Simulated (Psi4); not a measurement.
# revPBE/cc-pVDZ run of C4H4N2 (pyrazine)

What is the energy change on altering one bond length of C4H4N2 (pyrazine) at revPBE/cc-pVDZ? 

The results are computed with Psi4 1.11.

1 further run of the same task is left out (set aside as unsound or not needed).

**Experimental background.**

Pyrazine is a planar aromatic ring with two nitrogen atoms opposite each other, whose lone pairs (n) lie in the ring plane and whose π orbitals extend above and below it.

X-ray absorption of the vapour probes the empty orbitals from the 1s levels. At the carbon K-edge, the ground state has pre-edge peaks at 285.3 eV (1s → 1π*) and 285.8 eV (1s → 2π*), a σ*/Rydberg shoulder near 288.2 eV and a 3π* peak near 289.1 eV [2]. At the nitrogen K-edge, the 1π* and 3π* peaks lie at 398.7 and 402.9 eV [2]. The pre-edge positions come from earlier synchrotron work, to which the energy scale was aligned [2]. The 1π*–3π* separations, 3.8 eV for carbon and 4.2 eV for nitrogen, are unaffected by a uniform offset. A non-relativistic calculation should place the absolute energies too low, by roughly 0.1 eV for carbon and 0.2 eV for nitrogen.

Excitation at 266 nm opens vacancies in the π and n orbitals, giving transient bands assigned with the help of calculated spectra [2]:

- **¹B₂u (ππ*):** C 1s → π at 281.4 eV, seen only in about the first 50 fs [2].
- **¹B₃u (nπ*):** C 1s → π* at 287.2 eV; N 1s → n, 1π* and 3π* near 395.3, 397.6 and 401 eV [2].
- **¹Au (nπ*):** C 1s → π* at 284.2 eV; N 1s → n and 1π* at about 396.4 and 399.5 eV [2].

A carbon 1s → n band centred at 282.2 eV, initially broad, is shared by both nπ* states [2]. These bands belong to moving molecules, so a spectrum computed at one fixed geometry is not their direct counterpart.

The ring mode Q6a in S₁ (¹B₃u) appears as quantum beats in time-resolved photoelectron imaging of a molecular beam. Their Fourier transform gives 560 ± 40 cm⁻¹ for pyrazine-h4 and 550 ± 40 cm⁻¹ for pyrazine-d4, assigned by agreement with the known S₁ frequencies [1]. The difference lies well within the uncertainties and does not determine the isotope shift.

Sources

[1] "Ultrafast Internal Conversion of Aromatic Molecules Studied by Photoelectron Spectroscopy using Sub-20 fs Laser Pulses" (2014, doi:10.3390/molecules19022410)
[2] "Electronic dynamics created at conical intersections and its dephasing in aqueous solution" (2024, doi:10.1038/s41567-024-02703-w)

The runs below aren't set against these values.

## 1. Starting point

C4H4N2: 10 atoms, total charge 0, spin state singlet. As SMILES, `c1cnccn1`. The shape is that of a PBE0-D4/def2-TZVP optimisation.

Bond lengths: C1–C2 1.388 Å, C2–N3 1.327 Å, N3–C4 1.327 Å, C4–C5 1.388 Å, C1–N6 1.327 Å, C5–N6 1.327 Å, C1–H7 1.086 Å, C2–H8 1.086 Å, C4–H9 1.086 Å, C5–H10 1.086 Å. Some angles: C1–C2–N3 122.0°, C2–C1–N6 122.0°, C2–N3–C4 116.1°, N3–C4–C5 122.0°, C4–C5–N6 122.0°, C1–N6–C5 116.1°, C1–C2–H8 120.8°, N3–C2–H8 117.2°, C2–C1–H7 120.8°, N6–C1–H7 117.2°. A long bond or contact: C2–C5 2.645 Å.

## 2. Energy and gradient at revPBE/cc-pVDZ

The input, input.inp:

```
memory 1600 mb

molecule {
  0 1
  C      0.476600    -0.947700    -0.800200
  C     -0.498600    -1.217100     0.150600
  N     -0.972600    -0.276100     0.956700
  C     -0.460000     0.937500     0.800700
  C      0.515200     1.206900    -0.150000
  N      0.989300     0.265900    -0.956100
  H      0.851400    -1.732600    -1.450700
  H     -0.905400    -2.218000     0.262200
  H     -0.834800     1.722400     1.451200
  H      0.922000     2.207800    -0.261700
  symmetry c1
  no_reorient
  no_com
}

set basis cc-pVDZ
set reference rks
set puream true
set e_convergence 1e-09
set d_convergence 1e-08
set scf_type pk
set dft_radial_points 99
set dft_spherical_points 590

E, wfn = gradient("revpbe", return_wfn=True)
oeprop(wfn, "LOWDIN_CHARGES", "MAYER_INDICES", "MULLIKEN_CHARGES")
```

Launch:

```bash
psi4 -n 1 input.inp input.out
```

input.out:

```text
Psi4 1.11 release

gradient() will perform analytic gradient computation.

   => Loading Basis Set <=

    Name: CC-PVDZ
    Role: ORBITAL
    Keyword: BASIS

         ---------------------------------------------------------
                                   SCF
                              RKS Reference
                        1 Threads,   1525 MiB Core
         ---------------------------------------------------------

  ==> Geometry <==

    Molecular point group: c1
    Full point group: C1

    Geometry (in Angstrom), charge = 0, multiplicity = 1:

       Center              X                  Y                   Z               Mass
    ------------   -----------------  -----------------  -----------------  -----------------
         C            0.476600000000    -0.947700000000    -0.800200000000    12.000000000000
         C           -0.498600000000    -1.217100000000     0.150600000000    12.000000000000
         N           -0.972600000000    -0.276100000000     0.956700000000    14.003074004430
         C           -0.460000000000     0.937500000000     0.800700000000    12.000000000000
         C            0.515200000000     1.206900000000    -0.150000000000    12.000000000000
         N            0.989300000000     0.265900000000    -0.956100000000    14.003074004430
         H            0.851400000000    -1.732600000000    -1.450700000000     1.007825032230
         H           -0.905400000000    -2.218000000000     0.262200000000     1.007825032230
         H           -0.834800000000     1.722400000000     1.451200000000     1.007825032230
         H            0.922000000000     2.207800000000    -0.261700000000     1.007825032230

  Running in c1 symmetry.

  Rotational constants: A =      0.21645  B =      0.20053  C =      0.10410 [cm^-1]
  Rotational constants: A =   6489.05341  B =   6011.81058  C =   3120.82110 [MHz]
  Nuclear repulsion =  209.929167612492250

  Charge       = 0
  Multiplicity = 1
  Electrons    = 42
  Nalpha       = 21
  Nbeta        = 21

  ==> Algorithm <==

  SCF Algorithm Type is PK.
  DIIS enabled.
  MOM disabled.
  Fractional occupation disabled.
  Guess Type is SAD.
  Energy threshold   = 1.00e-09
  Density threshold  = 1.00e-08
  Integral threshold = 1.00e-12

  ==> Primary Basis <==

  Basis Set: CC-PVDZ
    Blend: CC-PVDZ
    Number of shells: 48
    Number of basis functions: 104
    Number of Cartesian functions: 110
    Spherical Harmonics?: true
    Max angular momentum: 2

  ==> DFT Potential <==

   => LibXC <=

    Version 7.1.2

   => Composite Functional: REVPBE <=

    revPBE GGA Exchange-Correlation Functional

    Deriv               =              1
    GGA                 =           TRUE
    Meta                =          FALSE

    Exchange Hybrid     =          FALSE
    MP2 Hybrid          =          FALSE

   => Exchange Functionals <=

    1.0000   XC_GGA_X_PBE_R

   => Correlation Functionals <=

    1.0000     XC_GGA_C_PBE

   => LibXC Density Thresholds  <==

    XC_GGA_C_PBE:  1.00E-12
    XC_GGA_X_PBE_R:  1.00E-15

   => Molecular Quadrature <=

    Radial Scheme          =       TREUTLER
    Pruning Scheme         =           NONE
    Nuclear Scheme         =       TREUTLER

    Blocking Scheme        =         OCTREE
    BS radius alpha        =              1
    Pruning alpha          =              1
    Radial Points          =             99
    Spherical Points       =            590
    Total Points           =         543918
    Total Blocks           =           3861
    Max Points             =            256
    Max Functions          =            104
    Weights Tolerance      =       1.00E-15

  ==> Integral Setup <==

  Using in-core PK algorithm.
   Calculation information:
      Number of atoms:                  10
      Number of AO shells:              48
      Number of primitives:            152
      Number of atomic orbitals:       110
      Number of basis functions:       104

      Integral cutoff                 1.00e-12
      Number of threads:                 1

  Performing in-core PK
  Using 29817060 doubles for integral storage.
  We computed 684799 shell quartets total.
  Whereas there are 692076 unique shell quartets.

  ==> DiskJK: Disk-Based J/K Matrices <==

    J tasked:                  Yes
    K tasked:                   No
    wK tasked:                  No
    Memory [MiB]:              892
    Schwarz Cutoff:          1E-12

  Cached 16.7% of DFT collocation blocks in 0.240 [GiB].

  Minimum eigenvalue in the overlap matrix is 1.7243336128E-03.
  Reciprocal condition number of the overlap matrix is 3.0770446890E-04.
    Using symmetric orthogonalization.

  ==> Pre-Iterations <==

  SCF Guess: Superposition of Atomic Densities via on-the-fly atomic UHF (no occupation information).

   -------------------------
    Irrep   Nso     Nmo
   -------------------------
     A        104     104
   -------------------------
    Total     104     104
   -------------------------

  ==> Iterations <==

                        Total Energy        Delta E     RMS |[F,P]|

   @RKS iter SAD:  -264.02907503401218   -2.64029e+02   0.00000e+00
   @RKS iter   1:  -263.95833133801716    7.07437e-02   6.92295e-03 DIIS/ADIIS
   @RKS iter   2:  -263.80133820588196    1.56993e-01   8.86075e-03 DIIS/ADIIS
   @RKS iter   3:  -264.25412600652794   -4.52788e-01   1.52346e-03 DIIS/ADIIS
   @RKS iter   4:  -264.26290368581920   -8.77768e-03   8.09735e-04 DIIS/ADIIS
   @RKS iter   5:  -264.26594907232334   -3.04539e-03   1.04509e-04 DIIS/ADIIS
   @RKS iter   6:  -264.26599917860455   -5.01063e-05   1.02074e-05 DIIS
   @RKS iter   7:  -264.26599985614990   -6.77545e-07   2.22006e-06 DIIS
   @RKS iter   8:  -264.26599981486663    4.12833e-08   3.44151e-06 DIIS
   @RKS iter   9:  -264.26599988613862   -7.12720e-08   1.99371e-07 DIIS
   @RKS iter  10:  -264.26599988606898    6.96332e-11   2.19264e-07 DIIS
   @RKS iter  11:  -264.26599988636264   -2.93653e-10   1.22280e-08 DIIS
   @RKS iter  12:  -264.26599988636292   -2.84217e-13   5.63381e-09 DIIS
  Energy and wave function converged.

  ==> Post-Iterations <==

   Electrons on quadrature grid:
      Ntotal   =   42.0000007224 ; deviation = 7.224e-07

    Orbital Energies [Eh]
    ---------------------

    Doubly Occupied:

       1A    -14.022071     2A    -14.022018     3A     -9.949833
       4A     -9.949824     5A     -9.949508     6A     -9.949500
       7A     -0.908911     8A     -0.837032     9A     -0.711614
      10A     -0.598958    11A     -0.598359    12A     -0.473713
      13A     -0.466605    14A     -0.435895    15A     -0.388576
      16A     -0.387782    17A     -0.342343    18A     -0.301476
      19A     -0.258438    20A     -0.252365    21A     -0.200383

    Virtual:

      22A     -0.078591    23A     -0.055343    24A      0.056770
      25A      0.071537    26A      0.086483    27A      0.100998
      28A      0.110331    29A      0.150272    30A      0.243962
      31A      0.270307    32A      0.271939    33A      0.345852
      34A      0.385003    35A      0.394888    36A      0.412714
      37A      0.415125    38A      0.446405    39A      0.467141
      40A      0.488026    41A      0.497214    42A      0.500818
      43A      0.523723    44A      0.546382    45A      0.565731
      46A      0.624140    47A      0.635419    48A      0.684561
      49A      0.734343    50A      0.773598    51A      0.805994
      52A      0.817955    53A      0.821554    54A      0.842965
      55A      0.852024    56A      0.856346    57A      0.900463
      58A      0.937607    59A      0.963543    60A      1.005011
      61A      1.044015    62A      1.088434    63A      1.108391
      64A      1.117822    65A      1.117976    66A      1.197178
      67A      1.297061    68A      1.325315    69A      1.423231
      70A      1.470657    71A      1.485526    72A      1.500989
      73A      1.503735    74A      1.554452    75A      1.562132
      76A      1.572311    77A      1.577789    78A      1.613594
      79A      1.633569    80A      1.697353    81A      1.757697
      82A      1.763027    83A      1.836968    84A      1.862868
      85A      1.894615    86A      1.922897    87A      1.984257
      88A      2.058107    89A      2.092242    90A      2.116763
      91A      2.132112    92A      2.146220    93A      2.304263
      94A      2.392216    95A      2.447887    96A      2.450366
      97A      2.472214    98A      2.492696    99A      2.702578
     100A      2.748146   101A      2.794752   102A      2.800540
     103A      2.884891   104A      3.343813

    Final Occupation by Irrep:
              A
    DOCC [    21 ]
    NA   [    21 ]
    NB   [    21 ]

  @RKS Final Energy:  -264.26599988636292

   => Energetics <=

    Nuclear Repulsion Energy =            209.9291676124922503
    One-Electron Energy =                -771.6862907579943567
    Two-Electron Energy =                 334.4683601429636610
    DFT Exchange-Correlation Energy =     -36.9772368838245029
    Empirical Dispersion Energy =           0.0000000000000000
    VV10 Nonlocal Energy =                  0.0000000000000000
    Total Energy =                       -264.2659998863629198

Computation Completed

Properties will be evaluated at   0.000000,   0.000000,   0.000000 [a0]

Properties computed using the SCF density matrix

 Multipole Moments:

 ------------------------------------------------------------------------------------
     Multipole            Electronic (a.u.)      Nuclear  (a.u.)        Total (a.u.)
 ------------------------------------------------------------------------------------

 L = 1.  Multiply by 2.5417464519 to convert [e a0] to [Debye]
 Dipole X            :         -0.6601363            0.6600813           -0.0000549
 Dipole Y            :          0.4047435           -0.4047793           -0.0000358
 Dipole Z            :         -0.0223415            0.0222988           -0.0000427
 Magnitude           :                                                    0.0000783

 ------------------------------------------------------------------------------------

	total time  =         34 seconds =       0.57 minutes

         ------------------------------------------------------------
                                   SCF GRAD
         ------------------------------------------------------------

  ==> Geometry <==

    Molecular point group: c1
    Full point group: C1

    Geometry (in Angstrom), charge = 0, multiplicity = 1:

       Center              X                  Y                   Z               Mass
    ------------   -----------------  -----------------  -----------------  -----------------
         C            0.476600000000    -0.947700000000    -0.800200000000    12.000000000000
         C           -0.498600000000    -1.217100000000     0.150600000000    12.000000000000
         N           -0.972600000000    -0.276100000000     0.956700000000    14.003074004430
         C           -0.460000000000     0.937500000000     0.800700000000    12.000000000000
         C            0.515200000000     1.206900000000    -0.150000000000    12.000000000000
         N            0.989300000000     0.265900000000    -0.956100000000    14.003074004430
         H            0.851400000000    -1.732600000000    -1.450700000000     1.007825032230
         H           -0.905400000000    -2.218000000000     0.262200000000     1.007825032230
         H           -0.834800000000     1.722400000000     1.451200000000     1.007825032230
         H            0.922000000000     2.207800000000    -0.261700000000     1.007825032230

  Nuclear repulsion =  209.929167612492250

  ==> Basis Set <==

  Basis Set: CC-PVDZ
    Blend: CC-PVDZ
    Number of shells: 48
    Number of basis functions: 104
    Number of Cartesian functions: 110
    Spherical Harmonics?: true
    Max angular momentum: 2

  ==> DirectJKGrad: Integral-Direct SCF Gradients <==

    Gradient:                    1
    J tasked:                  Yes
    K tasked:                   No
    wK tasked:                  No
    Integrals threads:           1
    Schwarz Cutoff:          1E-12

  ==> DFT Potential <==

   => LibXC <=

    Version 7.1.2

   => Composite Functional: REVPBE <=

    revPBE GGA Exchange-Correlation Functional

    Deriv               =              1
    GGA                 =           TRUE
    Meta                =          FALSE

    Exchange Hybrid     =          FALSE
    MP2 Hybrid          =          FALSE

   => Exchange Functionals <=

    1.0000   XC_GGA_X_PBE_R

   => Correlation Functionals <=

    1.0000     XC_GGA_C_PBE

   => LibXC Density Thresholds  <==

    XC_GGA_C_PBE:  1.00E-12
    XC_GGA_X_PBE_R:  1.00E-15

   => Molecular Quadrature <=

    Radial Scheme          =       TREUTLER
    Pruning Scheme         =           NONE
    Nuclear Scheme         =       TREUTLER

    Blocking Scheme        =         OCTREE
    BS radius alpha        =              1
    Pruning alpha          =              1
    Radial Points          =             99
    Spherical Points       =            590
    Total Points           =         543918
    Total Blocks           =           3861
    Max Points             =            256
    Max Functions          =            104
    Weights Tolerance      =       1.00E-15

  -Total Gradient:
     Atom            X                  Y                   Z
    ------   -----------------  -----------------  -----------------
       1        0.000327201058     0.010171084403     0.002915344539
       2        0.000031232252     0.010123678538     0.003208577316
       3        0.020500041600     0.005685665384    -0.019968233732
       4       -0.000315787236    -0.010196130748    -0.002957900786
       5       -0.000081854757    -0.010124984069    -0.003142618914
       6       -0.020468812705    -0.005663098032     0.019954511483
       7       -0.004530334313     0.008940129203     0.007685189123
       8        0.004895837039     0.011528400753    -0.001508475113
       9        0.004532806335    -0.008941509424    -0.007684532955
      10       -0.004890331944    -0.011523236594     0.001498136816

	total time  =         15 seconds =       0.25 minutes

Properties will be evaluated at   0.000000,   0.000000,   0.000000 [a0]
OEProp: No title given, name of density matrix used for the following properties is 'SCF density'
  Mulliken Charges: (a.u.)
   Center  Symbol    Alpha    Beta     Spin     Total
       1     C     2.95697  2.95697  0.00000  0.08607
       2     C     2.95697  2.95697  0.00000  0.08605
       3     N     3.57771  3.57771  0.00000 -0.15542
       4     C     2.95696  2.95696  0.00000  0.08609
       5     C     2.95698  2.95698  0.00000  0.08605
       6     N     3.57772  3.57772  0.00000 -0.15544
       7     H     0.50418  0.50418  0.00000 -0.00835
       8     H     0.50417  0.50417  0.00000 -0.00834
       9     H     0.50418  0.50418  0.00000 -0.00836
      10     H     0.50417  0.50417  0.00000 -0.00834

   Total alpha = 21.00000, Total beta = 21.00000, Total charge =  0.00000

  Lowdin Charges: (a.u.)
   Center  Symbol    Alpha    Beta     Spin     Total
       1     C     3.02952  3.02952  0.00000 -0.05904
       2     C     3.02952  3.02952  0.00000 -0.05904
       3     N     3.46322  3.46322  0.00000  0.07355
       4     C     3.02953  3.02953  0.00000 -0.05906
       5     C     3.02952  3.02952  0.00000 -0.05904
       6     N     3.46323  3.46323  0.00000  0.07353
       7     H     0.48887  0.48887  0.00000  0.02227
       8     H     0.48886  0.48886  0.00000  0.02227
       9     H     0.48886  0.48886  0.00000  0.02227
      10     H     0.48886  0.48886  0.00000  0.02228

  Total alpha = 21.00000, Total beta = 21.00000, Total charge =  0.00000

  Mayer Bond Indices:

  Irrep: 1 Size: 10 x 10

                 1                   2                   3                   4                   5

    1     0.00000000000000     1.40777189275433     0.01159964740297     0.10307193479269     0.01368144902171
    2     1.40777189275433     0.00000000000000     1.54314387822249     0.01367922382676     0.10308089359922
    3     0.01159964740297     1.54314387822249     0.00000000000000     1.54310828760114     0.01159771734685
    4     0.10307193479269     0.01367922382676     1.54310828760114     0.00000000000000     1.40784324853067
    5     0.01368144902171     0.10308089359922     0.01159771734685     1.40784324853067     0.00000000000000
    6     1.54313744242405     0.01160015652591     0.08354793543059     0.01159494116342     1.54307139287242
    7     0.95037959617443    -0.00029716193940     0.01180619392298     0.00045661671668     0.00883645770209
    8    -0.00029795739164     0.95037603162993     0.00860739701485     0.00883603851290     0.00045664610113
    9     0.00045664518490     0.00883647883360     0.00860743850069     0.95037764873786    -0.00030146230324
   10     0.00883636751670     0.00045675108226     0.01180895744053    -0.00030019724851     0.95037903758552

                 6                   7                   8                   9                  10

    1     1.54313744242405     0.95037959617443    -0.00029795739164     0.00045664518490     0.00883636751670
    2     0.01160015652591    -0.00029716193940     0.95037603162993     0.00883647883360     0.00045675108226
    3     0.08354793543059     0.01180619392298     0.00860739701485     0.00860743850069     0.01180895744053
    4     0.01159494116342     0.00045661671668     0.00883603851290     0.95037764873786    -0.00030019724851
    5     1.54307139287242     0.00883645770209     0.00045664610113    -0.00030146230324     0.95037903758552
    6     0.00000000000000     0.00860679821544     0.01180754303254     0.01180848133489     0.00860577822308
    7     0.00860679821544     0.00000000000000    -0.00187781031669     0.00069647756799     0.00340853356264
    8     0.01180754303254    -0.00187781031669     0.00000000000000     0.00340828466127     0.00069641419491
    9     0.01180848133489     0.00069647756799     0.00340828466127     0.00000000000000    -0.00187729397721
   10     0.00860577822308     0.00340853356264     0.00069641419491    -0.00187729397721     0.00000000000000

  Atomic Valences:

 #  #
 Irrep: 1
      1:    4.038637017880139
      2:    4.038648144535091
      3:    3.233827452883083
      4:    4.038667742633613
      5:    4.038645380456355
      6:    3.233780469222329
      7:    0.982015701606154
      8:    0.982012587439203
      9:    0.982012698540744
     10:    0.982014348379922

    Psi4 run time: 0:00:48.36
```

Wall time 50 s (1 thread of Intel Xeon Platinum 8488C (Sapphire Rapids), shared host); peak memory 0.74 GiB.

(Part 1 of 2 ends here.)
